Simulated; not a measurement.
Consider the following.

InAs:
```cif
data_AsIn
_chemical_formula_sum 'As1 In1'
_space_group_name_H-M_alt 'P 1'
_space_group_IT_number 1
_cell_length_a 4.30415
_cell_length_b 4.30415
_cell_length_c 4.30415
_cell_angle_alpha 60.000
_cell_angle_beta 60.000
_cell_angle_gamma 60.000
loop_
_space_group_symop_operation_xyz
  'x, y, z'
loop_
_atom_site_label
_atom_site_type_symbol
_atom_site_fract_x
_atom_site_fract_y
_atom_site_fract_z
_atom_site_occupancy
As1 As 0.75000 0.75000 0.75000 1
In1 In 0.00000 0.00000 0.00000 1
```

This is the PBEsol-relaxed structure.

**Question.** All from DFT-PBEsol with PAW potentials, unless another level is named. Give the electronic character.

**Answer.** no gap, with almost no states at the Fermi level (zero-gap or semimetallic).

**Question.** Predict the HSE06 gap on the PBEsol cell.

**Answer.** 0.42 eV (a hybrid on a coarse mesh can open a false gap in a semimetal).

**Question.** Next, the formation energy from the elements (no fitted shifts)?

**Answer.** -0.20 eV/atom.

**Question.** What about the gap with spin–orbit coupling?

**Answer.** none (metallic).

Space group F-43m (zinc blende). Symmetry was held in the PBEsol relaxation. The measured gap is 0.44 eV (E0, Γ; static lattice; as given in arXiv:2302.06325), which this level misses. The references are the lowest solids computed at this level, not always the standard phases. Scalar-relativistic: spin–orbit coupling is off unless named, which matters more the heavier the elements.

Potentials: the later of the program's two PAW sets.
